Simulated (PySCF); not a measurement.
**USVWN5/6-31G(d) (spherical functions) run of OH (SMILES [OH])**

What is the energy change on altering one bond length of OH at USVWN5/6-31G* (spherical functions)? 

The results are computed with PySCF 2.14.0.

9 further runs of the same task are left out: 2 that didn't finish, 7 set aside as unsound or not needed.

**Experimental background.**

The best established values for the free radical concern the A ²Σ⁺–X ²Π transition. Comb-referenced laser-induced fluorescence on a cold molecular beam puts the v = 0 origin of A at 971954529.2 MHz for ¹⁶OH and at 973940524.8 MHz for ¹⁶OD, the latter with errors of 0.021 and 0.062 MHz [1]. These are origins of an effective Hamiltonian written in N². The stretch is softer in A than in X, so zero-point energy lowers the origin by roughly 280 cm⁻¹ in OH and 200 cm⁻¹ in OD relative to the difference between the potential minima.

For OD, a fit to earlier term values gives 32528.873 cm⁻¹, counted from the lowest X level [2]. This is about 42 cm⁻¹ above the beam value because the zero of energy differs.

The rotational constants of A (v = 0) are 508601.5809 ± 0.0053 MHz for OH and 271124.841 ± 0.013 MHz for OD [1]. For X (v = 0), a global fit from earlier work gives 555661.4693 and 296158.6891 MHz [1], while another set based on earlier data has 18.5504 and 9.8831 cm⁻¹ [2]. The two OH values differ by about 0.016 cm⁻¹, probably through the form of the Hamiltonian. The spin-orbit constant of X in OH, also from earlier data, is −139.0746 cm⁻¹ [2].

Hyperfine constants of A (v = 0) come from fits that join the beam lines to earlier splittings. For the proton, b_F is 772.077 ± 0.026 MHz and c is 161.732 ± 0.068 MHz; for the deuteron they are 118.468 ± 0.020 and 24.863 ± 0.056 MHz, with eQq₀ = 0.277 ± 0.026 MHz [1]. The ratios of H to D, near 6.5, are those expected from the nuclear moments.

The D ²Σ⁻ state was measured by vacuum-ultraviolet Fourier-transform absorption in discharges through water vapour and helium. Counted from the lowest X level, its v = 0 and v = 1 origins are 81798.3457 ± 0.0084 and 84361.745 ± 0.033 cm⁻¹ in OH, and 81904.8700 ± 0.0092 and 83813.5024 ± 0.0059 cm⁻¹ in OD [2]. The vibrational intervals are thus 2563.40 and 1908.63 cm⁻¹. In OD, B is 8.22893 ± 0.00045 cm⁻¹ for v = 0 and 8.0568 ± 0.0059 cm⁻¹ for v = 1 [2].

Matrix values are less direct. The OH stretch lies at 3548.5 cm⁻¹ in irradiated, carbon-doped solid argon at 10 K [4]. A harmonic frequency for the free radical should be roughly 190 cm⁻¹ higher, mostly through anharmonicity, with some 20 cm⁻¹ due to the matrix. In solid neon at 7 K, OH from photolysed trace water shows sharp lines at 308 and 283 nm [3], which match the 0–0 and 1–0 bands of A–X.

The most doubtful value for structural comparison is B = 15.201 ± 0.014 cm⁻¹ for D (v = 0) in OH, a locally perturbed level fitted with higher-order terms [2]. It is about two per cent below what mass scaling from OD gives.

Sources

[1] "Precision spectra of $A\, ^2\Sigma^+,v'=0 \leftarrow X\, ^2\Pi_{3/2},v''=0,J''=3/2$ transitions in $^{16}$OH and $^{16}$OD" (2018, arXiv:1805.10194)
[2] "High-resolution one-photon absorption spectroscopy of the $D\,{}^2\Sigma^- \leftarrow X\,{}^2\Pi$ system of radical OH and OD" (2017, arXiv:1709.02509)
[3] "Can neutral and ionized PAHs be carriers of the UV extinction bump and the diffuse interstellar bands?" (2011, arXiv:1108.2972)
[4] "Laboratory experiments on the low temperature formation of carbonaceous grains in the ISM" (2017, arXiv:1710.08445)

The runs below aren't set against these values.

## (1) The system as given

The species is OH (2 atoms), meant as a doublet with charge 0. SMILES: `[OH]`. The shape is that of a PBE0-D4/def2-TZVP optimisation.

Bond lengths: O1–H2 0.973 Å.

## (2) The energy at USVWN5/6-31G(d) (spherical functions)

The input, mol.xyz:

```xyz
2
HO
O      0.415880    -0.133150     0.214550
H     -0.415880     0.133150    -0.214550
```

The input, calc.py:

```python
from pyscf import gto, dft

mol = gto.Mole()
mol.atom = 'mol.xyz'
mol.spin = 1
mol.verbose = 3
mol.basis = '6-31g*'
mol.max_memory = 1860
mol.build()

mf = dft.UKS(mol)
mf.xc = 'svwn'
mf.grids.level = 5
mf.conv_tol = 1e-10
mf.kernel()
if not mf.converged:
    mf = mf.newton().run(mf.mo_coeff, mf.mo_occ)

energy = mf.e_tot
print('Final energy', energy)
```

Command:

```
$ OMP_NUM_THREADS=1 python calc.py
```

Standard output:

```text
WARN: HOMO -0.237018901967355 >= LUMO -0.236855746678715

WARN: HOMO -0.237285968553363 >= LUMO -0.236544522083674

WARN: HOMO -0.235073952523203 >= LUMO -0.234343998733348

WARN: HOMO -0.23571689674398 >= LUMO -0.234876176354079

converged SCF energy = -75.1487638923952  <S^2> = 0.75153689  2S+1 = 2.0015363
Final energy -75.14876389239521
```

Wall time 1.2 s (1 thread of Arm Neoverse V2, shared host); peak memory 0.13 GiB.

## (3) The distorted shape, same level

The input, run.py:

```python
from pyscf import gto, dft

mol = gto.M(
    atom='''
O    1.081264  -0.346182   0.557818
H   -0.415880   0.133150  -0.214550
''',
    charge=0,
    max_memory=1860,
    basis='6-31g*',
    spin=1,
    verbose=3,
)

mf = dft.UKS(mol)
mf.xc = 'svwn'
mf.conv_tol = 1e-10
mf.grids.level = 5
mf.kernel()
if not mf.converged:
    mf = mf.newton().run(mf.mo_coeff, mf.mo_occ)

e_tot = mf.e_tot
print('E = %.10f Eh' % e_tot)
```

Command:

```
$ OMP_NUM_THREADS=1 python run.py
```

Standard output:

```text
WARN: HOMO -0.211423770227786 >= LUMO -0.210962288763857

WARN: HOMO -0.214388156443231 >= LUMO -0.213616123390928

converged SCF energy = -75.0289555791792  <S^2> = 0.86532089  2S+1 = 2.1121751
E = -75.0289555792 Eh
```

It took 1.2 s on 1 thread of Arm Neoverse V2, shared host; peak memory 0.13 GiB.

## (4) What came out

At USVWN5/6-31G* (spherical functions):

| quantity | value |
| --- | --- |
| first shape: total energy | -75.14876 Eh |
| first shape: dipole moment | 1.79 D |
| first shape: HOMO energy (highest over α and β) | -6.42 eV |
| first shape: LUMO energy (lowest over α and β) | -6.38 eV |
| first shape: ⟨S²⟩ | 0.752 |
| distorted shape: total energy | -75.02896 Eh |
| distorted shape: dipole moment | 1.72 D |
| distorted shape: HOMO energy (highest over α and β) | -5.94 eV |
| distorted shape: LUMO energy (lowest over α and β) | -5.85 eV |
| distorted shape: ⟨S²⟩ | 0.865 |
| energy change with the O1–H2 bond stretched from 0.973 to 1.751 Å | 3.260 eV |

**Reading.** With the O1–H2 bond stretched from 0.973 to 1.751 Å the energy rises by 3.26 eV (315 kJ/mol). The first shape isn't relaxed at this level, so the change isn't measured from a minimum. ⟨S²⟩ (distorted shape) is 0.87 where a pure doublet has 0.75: the reference is spin-contaminated.
